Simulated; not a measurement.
In the unnamed program at the PBE level (PAW), MgS in the rock salt structure (Fm-3m) relaxes to a = 5.230 Å. Mg has 6 nearest neighbours from 2.61 Å (octahedral); S has 6 nearest neighbours from 2.61 Å (octahedral). Against the elements it lies at -1.44 eV/atom, with no fitted shifts.

The Kohn–Sham gap is 2.76 eV (indirect). The valence maximum lies at Γ and the conduction minimum at X (3 equivalent valleys).

Measured, for comparison: a (Å) 5.188 [static lattice; 0 K; as given in Tamar Goldzak, Xiao Wang, Hong-Zhou Ye et al., The Journal of Chemical Physics (2022), arXiv:2208.04865] against 5.230; ΔH_f (eV/atom) -1.79 [room temperature; 298 K; as given in Yubo Zhang, Daniil A. Kitchaev, Julia Yang et al., npj Computational Materials (2018), doi:10.1038/s41524-018-0065-z] against -1.44. The calculation is for a static lattice.

The PBE relaxation kept the symmetry of its start. The references are the lowest solids computed at this level, not always the standard phases.

Potentials: the later of the program's two PAW sets.
